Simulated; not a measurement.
With PBE (plane waves, PAW), Cu₃Au in the Cu3Au type structure (Pm-3m) relaxes to a = 3.781 Å. Cu has 12 nearest neighbours from 2.67 Å (cuboctahedral); Au has 12 nearest neighbours from 2.67 Å (cuboctahedral). Against the elements it lies at -43 meV/atom, with no fitted shifts.

Electronic character: metallic (no gap).

The bulk modulus is 141 GPa.

Measured, for comparison: a (Å) 3.750 [temperature not stated; as given in Niraj K. Nepal, Santosh Adhikari, Jefferson E. Bates et al., Physical review. B. (2019), arXiv:1905.09348] against 3.781; ΔH_f (eV/atom) -0.07 [room temperature; 320 K; as given in Niraj K. Nepal, Santosh Adhikari, Jefferson E. Bates et al., Physical review. B. (2019), arXiv:1905.09348] against -0.04. The calculation is for a static lattice.

Symmetry was held in the PBE relaxation. The run is not spin-polarised. The references are the lowest solids computed at this level, not always the standard phases. Spin–orbit coupling is left out wherever it is not named.

Potentials: the later of the program's two PAW sets.
